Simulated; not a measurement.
**Bulk modulus B0 of some III–V compounds, all zinc-blende**

Method: PBEsol (plane waves, PAW). References are measured values corrected to a static lattice.

Values in GPa.

```tsv
solid	reference	PBEsol	error (%)
zinc-blende BP	176 (168–176)	170	-3.4
zinc-blende InP	72	66.8	-7.2
zinc-blende AlAs	75	72.1	-3.9
zinc-blende InSb	46.1	42.8	-7.2
zinc-blende GaP	89.6	84.9	-5.2
zinc-blende InAs	58.6	55.7	-4.9
cubic BN	410 (388–410)	386	-5.9
zinc-blende GaAs	76.7	69.2	-9.8
```

Over these 8 solids the mean error is -5.9 %, the mean absolute error 5.9 % (median 5.5 %), and the worst case zinc-blende GaAs at -9.8 %; the value is below the reference taken in 8 of 8 cases. For BP it lies inside the range of the sources (168–176), so the sign of that error is open.

All these references are brought to a static lattice.

Spin–orbit coupling is left out, also for the solids with elements from indium on (zinc-blende InP, zinc-blende InSb, zinc-blende InAs); its size isn't shown.

Brackets give the range of the sources taken for a reference, where it is wide; it can hold other temperatures.

Differences are worked out from the printed values.

Each level is taken at its own relaxed cell. Caveats: the gap of the solid is closed in this run (zinc-blende InSb, zinc-blende InAs). The program's density-functional and Hartree–Fock values are scalar-relativistic unless marked +SOC, with PAW data made under PBE.

Not in this set, of the III–V compounds with a reference value in our tables and a result at some level: 3 for a reference at room or unstated temperature; 1 for a high-temperature or high-pressure phase; 1 for sources at odds. These can be a level's best or worst cases. At least 2 more with a reference value are held back for tests. Solids without a released value at any level aren't counted. Layered and molecular crystals are counted apart.

References as tabulated in Mejia-Rodriguez and Trickey (2018), arXiv:1807.09216; Goldzak et al. (2022), arXiv:2208.04865.
